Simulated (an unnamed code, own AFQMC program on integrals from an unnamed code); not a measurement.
# CHSi (quartet): quantum Monte Carlo beside coupled cluster, cc-pVTZ, part 2 of 2

unnamed code, Gaussian basis, and an in-house AFQMC program on its integrals; all values are calculated; cc-pVTZ, frozen cores.

## Step 12: Phaseless AFQMC, CISD trial on UHF

It reads the integrals that the CCSD(T) run on this determinant wrote.

Started as:

```bash
$ afqmc ham --method phaseless --trial cisd --walkers 1400 --populations 20 --least-time 60 --time-step 0.005 --steps-per-block 50 --equilibration-blocks 28 --max-blocks 4000 --target-error 0.00018 --factor-cut 1e-05 --start spin_pure --seed 4923 --release-times 0.24,0.51,0.99,1.62,2.4 --release-step 0.03 --release-every 3 --taylor-order 6
```

What it wrote:

```text
orbitals 72  electrons 6 3  factors 457 of 463
reference energy -327.21352039 Eh
CCSD correlation -0.21017070 Eh in 20 cycles, weight of the determinant in the CISD state 0.7468
energy of the start -327.408669 Eh
 block  time / (1/Eh)  mean weight  energy / Eh
     1     0.250  1.0002  -327.414517
     2     0.500  0.9996  -327.419571
     3     0.750  0.9998  -327.422641
     4     1.000  0.9998  -327.425565
     5     1.250  1.0001  -327.427965
     6     1.500  0.9997  -327.429752
     7     1.750  0.9999  -327.430121
     8     2.000  0.9996  -327.430943
     9     2.250  1.0004  -327.433018
    10     2.500  1.0003  -327.432501
    13     3.250  1.0001  -327.434153
    19     4.750  1.0004  -327.433702
    25     6.250  0.9999  -327.436643
    31     7.750  1.0000  -327.434005
    37     9.250  1.0004  -327.434880
    43    10.750  0.9999  -327.433765
    49    12.250  1.0000  -327.434617
    55    13.750  1.0001  -327.435239
    61    15.250  0.9998  -327.432839
    67    16.750  0.9997  -327.434377
    73    18.250  0.9998  -327.435318
    79    19.750  0.9994  -327.434758
    85    21.250  0.9997  -327.438777
    91    22.750  0.9999  -327.438151
    97    24.250  1.0002  -327.435221
   103    25.750  0.9993  -327.436155
   109    27.250  0.9998  -327.435984
   115    28.750  1.0000  -327.435806
   121    30.250  0.9997  -327.435616
   127    31.750  0.9999  -327.437193
   133    33.250  1.0000  -327.437072
   139    34.750  1.0010  -327.438435
   145    36.250  0.9998  -327.435529
   151    37.750  0.9999  -327.436538
   157    39.250  1.0003  -327.436801
   163    40.750  1.0002  -327.437071
   169    42.250  0.9998  -327.435470
   175    43.750  0.9998  -327.435780
   181    45.250  1.0003  -327.435541
   187    46.750  0.9998  -327.438205
   193    48.250  0.9998  -327.434520
   199    49.750  0.9999  -327.436933
   205    51.250  1.0000  -327.436935
   211    52.750  0.9999  -327.435515
   217    54.250  1.0003  -327.436755
   223    55.750  1.0004  -327.437475
   229    57.250  0.9998  -327.436255
   235    58.750  1.0003  -327.434997
   241    60.250  1.0000  -327.435587
   247    61.750  0.9997  -327.435833
   253    63.250  1.0003  -327.434916
error from the spread of 20 populations
released: time / (1/Eh)  energy / Eh  error  mean overlap
  0.24  -327.436470  0.000168  0.9955
  0.51  -327.436585  0.000147  0.9948
  0.99  -327.436673  0.000174  0.9948
  1.62  -327.437168  0.000160  0.9875
  2.40  -327.437246  0.000243  0.9799
energy -327.435922 +/- 0.000178 Eh
```

Hardware: 1 × NVIDIA H100 80GB HBM3 with 2 threads of AMD EPYC 7R13 (Zen 3), shared host.

Energy -8909.9854 ± 0.0049 eV. Caveats: constraint bias not in the error.

## Step 13: Phaseless AFQMC, single-determinant trial on UHF

It reads the integrals that the CCSD(T) run on this determinant wrote.

Started as:

```bash
$ afqmc ham --method phaseless --trial hf --walkers 1400 --populations 20 --least-time 40 --time-step 0.005 --steps-per-block 20 --equilibration-blocks 112 --max-blocks 4000 --target-error 0.0009000000000000001 --factor-cut 1e-05 --start spin_pure --seed 9921 --taylor-order 6
```

What it wrote:

```text
orbitals 72  electrons 6 3  factors 457 of 463
reference energy -327.21352039 Eh
CCSD correlation -0.21017070 Eh in 20 cycles, weight of the determinant in the CISD state 0.7468
energy of the start -327.216928 Eh
 block  time / (1/Eh)  mean weight  energy / Eh
     1     0.100  1.0010  -327.259664
     2     0.200  1.0008  -327.291677
     3     0.300  1.0014  -327.314338
     4     0.400  1.0016  -327.332318
     5     0.500  1.0012  -327.346120
     6     0.600  1.0014  -327.355108
     7     0.700  1.0005  -327.366306
     8     0.800  1.0001  -327.375274
     9     0.900  1.0003  -327.381922
    10     1.000  1.0005  -327.388486
    17     1.700  1.0005  -327.413221
    25     2.500  0.9995  -327.420066
    33     3.300  0.9994  -327.422760
    41     4.100  1.0000  -327.428363
    49     4.900  1.0001  -327.427509
    57     5.700  0.9997  -327.428709
    65     6.500  1.0000  -327.427386
    73     7.300  1.0001  -327.431582
    81     8.100  0.9998  -327.432095
    89     8.900  1.0003  -327.435226
    97     9.700  1.0000  -327.427537
   105    10.500  1.0004  -327.433327
   113    11.300  0.9993  -327.423542
   121    12.100  0.9996  -327.435524
   129    12.900  0.9996  -327.428776
   137    13.700  1.0004  -327.432478
   145    14.500  1.0005  -327.434914
   153    15.300  0.9999  -327.432960
   161    16.100  1.0001  -327.429728
   169    16.900  0.9999  -327.433745
   177    17.700  0.9989  -327.434101
   185    18.500  0.9998  -327.437111
   193    19.300  1.0002  -327.438990
   201    20.100  1.0005  -327.429625
   209    20.900  0.9998  -327.430371
   217    21.700  0.9990  -327.427979
   225    22.500  1.0001  -327.435755
   233    23.300  1.0002  -327.430399
   241    24.100  1.0001  -327.435895
   249    24.900  0.9999  -327.432212
   257    25.700  0.9997  -327.433539
   265    26.500  1.0005  -327.435152
   273    27.300  1.0003  -327.437718
   281    28.100  0.9997  -327.428199
   289    28.900  0.9997  -327.435117
   297    29.700  0.9993  -327.437214
   305    30.500  1.0001  -327.437762
   313    31.300  1.0000  -327.442683
   321    32.100  1.0001  -327.437212
   329    32.900  1.0002  -327.435216
error from the spread of 20 populations
energy -327.434807 +/- 0.000874 Eh
```

Energy -8909.9550 ± 0.0238 eV. Caveats: constraint bias not in the error.

## Step 14: Free-projection AFQMC, CISD trial on UHF

It reads the integrals that the CCSD(T) run on this determinant wrote.

Started as:

```bash
$ afqmc ham --method free --trial cisd --walkers 1400 --time-step 0.03 --max-blocks 4000 --target-error 0.00036 --factor-cut 1e-05 --seed 140 --times 0,0.3,0.6,1.2,1.8,2.4,3.6,4.8,6 --taylor-order 8
```

What it wrote:

```text
orbitals 72  electrons 6 3  factors 457 of 463
reference energy -327.21352039 Eh
CCSD correlation -0.21017070 Eh in 20 cycles, weight of the determinant in the CISD state 0.7468
repeat  energy at the last time / Eh  error
    10  -327.437630  0.000754
    20  -327.437443  0.000545
    30  -327.437284  0.000433
    40  -327.437681  0.000568
    50  -327.437286  0.000531
    60  -327.436984  0.000472
    70  -327.437052  0.000434
    80  -327.436806  0.000455
    90  -327.436890  0.000414
time / (1/Eh)  energy / Eh  error  mean overlap
  0.00  -327.423706  0.000039  1.3390
  0.30  -327.429717  0.000058  1.3385
  0.60  -327.432313  0.000069  1.3359
  1.20  -327.434465  0.000083  1.3333
  1.80  -327.435443  0.000098  1.3315
  2.40  -327.435744  0.000145  1.3340
  3.60  -327.436145  0.000221  1.3378
  4.80  -327.436210  0.000315  1.3604
  6.00  -327.436912  0.000402  1.3717
energy -327.436912 +/- 0.000402 Eh
```

Energy -8910.0123 ± 0.0109 eV. Caveats: remainder of the start not in the error; start is not spin pure.

## Step 15: CCSD(T) on ROHF

Input file in.yaml:

```yaml
crystal:
  periodic: [false, false, false]
  atoms:
    - {symbol: Si, position_ang: [0.000000, -0.083231, 0.527232]}
    - {symbol: C, position_ang: [0.000000, 0.076222, -1.305753]}
    - {symbol: H, position_ang: [0.000000, 1.410897, 0.868536]}
basis:
  gaussian: {orbitals: cc-pVTZ}
magnetization: {spin_polarized: false, initial_magnetization: 3}
correlation: {method: ccsd_t, electrons: outside_noble_gas, hamiltonian_folder: ham}
```

Started as:

```bash
$ dft run in.yaml --threads 1 --pin off --events-out ev --progress --plain --max-ram 16896MiB --backend cuda --devices 0, --max-vram 18GiB
```

What it wrote (excerpt; [...] marks lines left out):

```text
Functional definition: HF
  name "HF"
  cite "Fock, Z. Phys. 61, 126 (1930) doi:10.1007/BF01340294"
  parent pbe
[...]
463 factors; integrals over basis functions are off by at most 1.2e-3 eV
[...]
mean field -8903.79809187 eV, -327.2085446653 hartree, gradient 2.6e-6 eV, S^2 3.750000; 10 other end points of the search recorded, 0 dependent functions left out
[...]
determinant -8903.79809187 eV, -327.2085446653 hartree, with singles and doubles -8909.71578292 eV, -327.4260158002 hartree
determinant -8901.67601936 eV, -327.1305599386 hartree, with singles and doubles -8908.23478256 eV, -327.3715900406 hartree
determinant -8901.47618895 eV, -327.1232163067 hartree, with singles and doubles -8907.68395766 eV, -327.3513475988 hartree
determinant -8901.33444511 eV, -327.1180073168 hartree, with singles and doubles -8907.93135946 eV, -327.3604394472 hartree
determinant -8901.27427311 eV, -327.1157960365 hartree, with singles and doubles -8907.89817198 eV, -327.3592198299 hartree
6 core orbitals not correlated: weight in the atoms' cores, before any rotation towards them, 1.000 or more for the frozen orbitals, at most 0.000 for the correlated occupied ones
reference -8903.79809187 eV, -327.2085446653 hartree; 6, 3 occupied and 66, 69 virtual orbitals, 463 factors
second order -4.74753926 eV of doubles, -0.04845079 eV of singles
cycle   1  -5.81757426 eV  change   -4.3e-1 eV  update   2.5e-2
[...]
cycle  12  -5.86171953 eV  change   -3.6e-6 eV  update   8.7e-6
perturbative correction -0.26785859 eV, -0.0098436218 hartree
Total energy: -8909.92767000 eV, -327.4338025065 hartree
```

It took 4.1 s on 1 × NVIDIA H100 80GB HBM3 with 1 thread of AMD EPYC 7R13 (Zen 3), shared host; peak host memory 1.6 GiB.

From the report: correlation -6.1296 eV; T1 0.058; largest double amplitude 0.08.

This run also writes the integrals to the folder ham.

## Step 16: CCSDT(Q) on ROHF

Changes to in.yaml since step 15:

```diff
@@ -9,2 +9,2 @@
 magnetization: {spin_polarized: false, initial_magnetization: 3}
-correlation: {method: ccsd_t, electrons: outside_noble_gas, hamiltonian_folder: ham}
+correlation: {method: ccsdt_q, electrons: outside_noble_gas}
```

Launched as before.

What it wrote (excerpt; [...] marks lines left out):

```text
Functional definition: HF
  name "HF"
  cite "Fock, Z. Phys. 61, 126 (1930) doi:10.1007/BF01340294"
  parent pbe
[...]
967 factors; integrals over basis functions are off by at most 2.1e-7 eV
[...]
mean field -8903.79810555 eV, -327.2085451679 hartree, gradient 2.6e-6 eV, S^2 3.750000; 10 other end points of the search recorded, 0 dependent functions left out
[...]
determinant -8903.79810555 eV, -327.2085451679 hartree, with singles and doubles -8909.71580943 eV, -327.4260167744 hartree
determinant -8901.67602808 eV, -327.1305602592 hartree, with singles and doubles -8908.23480958 eV, -327.3715910336 hartree
determinant -8901.47620203 eV, -327.1232167874 hartree, with singles and doubles -8907.68398244 eV, -327.3513485098 hartree
determinant -8901.33445701 eV, -327.1180077538 hartree, with singles and doubles -8907.93138577 eV, -327.3604404144 hartree
determinant -8901.27428494 eV, -327.1157964711 hartree, with singles and doubles -8907.89819794 eV, -327.3592207839 hartree
6 core orbitals not correlated: weight in the atoms' cores, before any rotation towards them, 1.000 or more for the frozen orbitals, at most 0.000 for the correlated occupied ones
reference -8903.79810555 eV, -327.2085451679 hartree; 6, 3 occupied and 66, 69 virtual orbitals, 967 factors
second order -4.74755560 eV of doubles, -0.04845085 eV of singles
cycle   1  -5.43416537 eV  change   -6.4e-1 eV  update   9.3e-2
[...]
cycle  22  -6.19273550 eV  change    5.6e-7 eV  update   9.6e-7
perturbative correction -0.01750568 eV, -0.0006433219 hartree
Total energy: -8910.00834673 eV, -327.4367673217 hartree
```

Run time: 6.5 s. Hardware: 1 × NVIDIA H100 80GB HBM3 with 1 thread of AMD EPYC 7R13 (Zen 3), shared host; peak host memory 1.6 GiB.

From the report: correlation -6.2102 eV; T1 0.069; largest double amplitude 0.12.

## Step 17: Phaseless AFQMC, CISD trial on ROHF

It reads the integrals that the CCSD(T) run on this determinant wrote.

Started as:

```bash
$ afqmc ham --method phaseless --trial cisd --walkers 1400 --populations 20 --least-time 60 --time-step 0.005 --steps-per-block 50 --equilibration-blocks 28 --max-blocks 4000 --target-error 0.00018 --factor-cut 1e-05 --start spin_pure --seed 4923 --release-times 0.24,0.51,0.99,1.62,2.4 --release-step 0.03 --release-every 3 --taylor-order 6
```

What it wrote:

```text
orbitals 72  electrons 6 3  factors 457 of 463
reference energy -327.20854467 Eh
CCSD correlation -0.21541412 Eh in 16 cycles, weight of the determinant in the CISD state 0.8230
energy of the start -327.423960 Eh
 block  time / (1/Eh)  mean weight  energy / Eh
     1     0.250  1.0000  -327.422073
     2     0.500  0.9993  -327.423670
     3     0.750  0.9999  -327.425371
     4     1.000  0.9997  -327.427417
     5     1.250  1.0002  -327.428497
     6     1.500  0.9997  -327.429676
     7     1.750  0.9999  -327.430165
     8     2.000  0.9996  -327.431051
     9     2.250  1.0003  -327.432325
    10     2.500  1.0003  -327.432239
    13     3.250  1.0003  -327.433750
    16     4.000  0.9999  -327.434082
    19     4.750  1.0003  -327.434849
    22     5.500  0.9998  -327.435224
    25     6.250  1.0001  -327.435638
    28     7.000  0.9997  -327.434785
    31     7.750  1.0000  -327.434095
    34     8.500  0.9994  -327.436234
    37     9.250  1.0003  -327.435653
    40    10.000  0.9996  -327.433841
    43    10.750  0.9998  -327.435320
    46    11.500  1.0001  -327.434240
    49    12.250  1.0002  -327.435810
    52    13.000  1.0002  -327.436180
    55    13.750  1.0004  -327.436084
    58    14.500  1.0005  -327.434503
    61    15.250  0.9984  -327.432784
    64    16.000  1.0003  -327.435935
    67    16.750  0.9998  -327.435313
    70    17.500  1.0003  -327.436044
    73    18.250  0.9998  -327.434973
    76    19.000  0.9996  -327.435563
    79    19.750  0.9995  -327.434187
    82    20.500  1.0001  -327.435146
    85    21.250  0.9998  -327.435131
    88    22.000  1.0006  -327.437079
    91    22.750  1.0001  -327.436322
    94    23.500  1.0007  -327.435002
    97    24.250  1.0000  -327.433985
   100    25.000  0.9998  -327.436435
   103    25.750  0.9996  -327.436531
   106    26.500  0.9998  -327.436490
   109    27.250  1.0000  -327.436051
   112    28.000  1.0002  -327.438436
   115    28.750  1.0002  -327.436556
   118    29.500  1.0003  -327.436361
   121    30.250  0.9993  -327.434936
   124    31.000  1.0006  -327.436026
   127    31.750  0.9997  -327.438322
error from the spread of 20 populations
released: time / (1/Eh)  energy / Eh  error  mean overlap
  0.24  -327.435847  0.000183  0.9963
  0.51  -327.436043  0.000166  0.9976
  0.99  -327.436330  0.000166  0.9943
  1.62  -327.436657  0.000202  0.9881
  2.40  -327.436623  0.000209  0.9922
energy -327.435689 +/- 0.000178 Eh
```

Hardware: 1 × NVIDIA H100 80GB HBM3 with 2 threads of AMD EPYC 7R13 (Zen 3), shared host.

Energy -8909.9790 ± 0.0048 eV. Caveats: constraint bias not in the error.

## Step 18: Phaseless AFQMC, single-determinant trial on ROHF

It reads the integrals that the CCSD(T) run on this determinant wrote.

Started as:

```bash
$ afqmc ham --method phaseless --trial hf --walkers 1400 --populations 20 --least-time 40 --time-step 0.005 --steps-per-block 20 --equilibration-blocks 112 --max-blocks 4000 --target-error 0.0009000000000000001 --factor-cut 1e-05 --start spin_pure --seed 9921 --taylor-order 6
```

What it wrote:

```text
orbitals 72  electrons 6 3  factors 457 of 463
reference energy -327.20854467 Eh
CCSD correlation -0.21541412 Eh in 16 cycles, weight of the determinant in the CISD state 0.8230
energy of the start -327.208550 Eh
 block  time / (1/Eh)  mean weight  energy / Eh
     1     0.100  1.0010  -327.252383
     2     0.200  1.0007  -327.284491
     3     0.300  1.0014  -327.308315
     4     0.400  1.0017  -327.327381
     5     0.500  1.0015  -327.342407
     6     0.600  1.0016  -327.351287
     7     0.700  1.0005  -327.362868
     8     0.800  1.0002  -327.372362
     9     0.900  0.9999  -327.376555
    10     1.000  1.0006  -327.383144
    13     1.300  1.0001  -327.394727
    19     1.900  1.0006  -327.415243
    25     2.500  0.9998  -327.419596
    31     3.100  0.9997  -327.426717
    37     3.700  0.9995  -327.426669
    43     4.300  0.9996  -327.416507
    49     4.900  1.0001  -327.426474
    55     5.500  1.0000  -327.425794
    61     6.100  0.9995  -327.427398
    67     6.700  0.9998  -327.432044
    73     7.300  1.0002  -327.425941
    79     7.900  1.0005  -327.427492
    85     8.500  1.0008  -327.433995
    91     9.100  1.0004  -327.434871
    97     9.700  0.9998  -327.425033
   103    10.300  1.0000  -327.434526
   109    10.900  1.0002  -327.435635
   115    11.500  1.0000  -327.440593
   121    12.100  0.9996  -327.439801
   127    12.700  0.9998  -327.431391
   133    13.300  1.0002  -327.424975
   139    13.900  0.9995  -327.429130
   145    14.500  1.0005  -327.434199
   151    15.100  1.0003  -327.428934
   157    15.700  1.0001  -327.436417
   163    16.300  1.0005  -327.429446
   169    16.900  0.9997  -327.436499
   175    17.500  1.0003  -327.432682
   181    18.100  1.0002  -327.431047
   187    18.700  0.9999  -327.426902
   193    19.300  1.0001  -327.440263
   199    19.900  0.9997  -327.434813
   205    20.500  1.0002  -327.439549
   211    21.100  1.0002  -327.435169
   217    21.700  0.9998  -327.438053
   223    22.300  1.0003  -327.450508
   229    22.900  0.9998  -327.434831
   235    23.500  0.9997  -327.447287
   241    24.100  1.0000  -327.439488
error from the spread of 20 populations
energy -327.434447 +/- 0.000815 Eh
```

Hardware: 1 × NVIDIA H100 80GB HBM3 with 2 threads of AMD EPYC 7R13 (Zen 3), shared host.

Energy -8909.9452 ± 0.0222 eV. Caveats: constraint bias not in the error.

## Step 19: Free-projection AFQMC, CISD trial on ROHF

It reads the integrals that the CCSD(T) run on this determinant wrote.

Started as:

```bash
$ afqmc ham --method free --trial cisd --walkers 1400 --time-step 0.03 --max-blocks 4000 --target-error 0.00036 --factor-cut 1e-05 --seed 140 --times 0,0.3,0.6,1.2,1.8,2.4,3.6,4.8,6 --taylor-order 8
```

What it wrote:

```text
orbitals 72  electrons 6 3  factors 457 of 463
reference energy -327.20854467 Eh
CCSD correlation -0.21541412 Eh in 16 cycles, weight of the determinant in the CISD state 0.8230
repeat  energy at the last time / Eh  error
    10  -327.437291  0.000947
    20  -327.436536  0.000574
    30  -327.436326  0.000505
    40  -327.436547  0.000428
    50  -327.436561  0.000397
    60  -327.436156  0.000367
    70  -327.436319  0.000332
time / (1/Eh)  energy / Eh  error  mean overlap
  0.00  -327.423943  0.000031  1.2149
  0.30  -327.430158  0.000045  1.2140
  0.60  -327.432595  0.000064  1.2143
  1.20  -327.434589  0.000079  1.2159
  1.80  -327.435414  0.000095  1.2130
  2.40  -327.436070  0.000098  1.2064
  3.60  -327.436204  0.000178  1.2097
  4.80  -327.436486  0.000264  1.2140
  6.00  -327.436255  0.000333  1.2252
energy -327.436255 +/- 0.000333 Eh
```

Energy -8909.9944 ± 0.0091 eV. Caveats: remainder of the start not in the error.

## Step 20: All levels side by side

On the UHF determinant, counted from CCSDT(Q) (a yardstick, not exact):

| level | energy (eV) | from CCSDT(Q) (meV) | statistical error (meV) |
| --- | --- | --- | --- |
| HF | -8903.9335 | +6078.9 |  |
| MP2 | -8908.4353 | +1577.0 |  |
| CCSD | -8909.6525 | +359.8 |  |
| CCSD(T) | -8909.9245 | +87.8 |  |
| CCSDT(Q) | -8910.0124 | 0.0 |  |
| Phaseless AFQMC, CISD trial, step 0.005, 1400 walkers | -8909.9854 | +27.0 | 4.9 |
| Phaseless AFQMC, single-determinant trial, step 0.005, 1400 walkers | -8909.9550 | +57.3 | 23.8 |
| Free-projection AFQMC, CISD trial, step 0.03, 1400 walkers | -8910.0123 | +0.1 | 10.9 |

On the ROHF determinant, counted from CCSDT(Q) (a yardstick, not exact):

| level | energy (eV) | from CCSDT(Q) (meV) | statistical error (meV) |
| --- | --- | --- | --- |
| HF | -8903.7981 | +6210.3 |  |
| MP2 | -8908.5941 | +1414.3 |  |
| CCSD | -8909.6598 | +348.5 |  |
| CCSD(T) | -8909.9277 | +80.7 |  |
| CCSDT(Q) | -8910.0083 | 0.0 |  |
| Phaseless AFQMC, CISD trial, step 0.005, 1400 walkers | -8909.9790 | +29.3 | 4.8 |
| Phaseless AFQMC, single-determinant trial, step 0.005, 1400 walkers | -8909.9452 | +63.1 | 22.2 |
| Free-projection AFQMC, CISD trial, step 0.03, 1400 walkers | -8909.9944 | +13.9 | 9.1 |

The functionals' totals stand on their own zeros and serve differences with other points: PBE -8918.890 eV; r2SCAN -8923.080 eV; PBE0 -8919.675 eV; B3LYP -8924.967 eV; wB97M-V -8923.379 eV; B2PLYP -8920.096 eV.

## Step 21: Outcome

What follows sums up all 2 parts.

```
                                                       quantity             value
                                   CCSD(T) on UHF from CCSDT(Q)         +87.8 meV
               Phaseless AFQMC, CISD trial on UHF from CCSDT(Q)   +27.0 ± 4.9 meV
 Phaseless AFQMC, single-determinant trial on UHF from CCSDT(Q)  +57.3 ± 23.8 meV
         Free-projection AFQMC, CISD trial on UHF from CCSDT(Q)   +0.1 ± 10.9 meV
                                  CCSD(T) on ROHF from CCSDT(Q)         +80.7 meV
              Phaseless AFQMC, CISD trial on ROHF from CCSDT(Q)   +29.3 ± 4.8 meV
Phaseless AFQMC, single-determinant trial on ROHF from CCSDT(Q)  +63.1 ± 22.2 meV
        Free-projection AFQMC, CISD trial on ROHF from CCSDT(Q)   +13.9 ± 9.1 meV
```

On UHF the phaseless walk with the CISD trial lies +27.0 meV from CCSDT(Q), 6 times its error bar. Free projection has no constraint; at the last time it gives +0.1 ± 10.9 meV, and from a start that isn't spin pure other spins can mix in. On ROHF the phaseless walk with the CISD trial lies +29.3 meV from CCSDT(Q), 6 times its error bar. Free projection has no constraint; at the last time it gives +13.9 ± 9.1 meV. Error bars are statistical and leave out the constraint, the time step and what remains of the start.
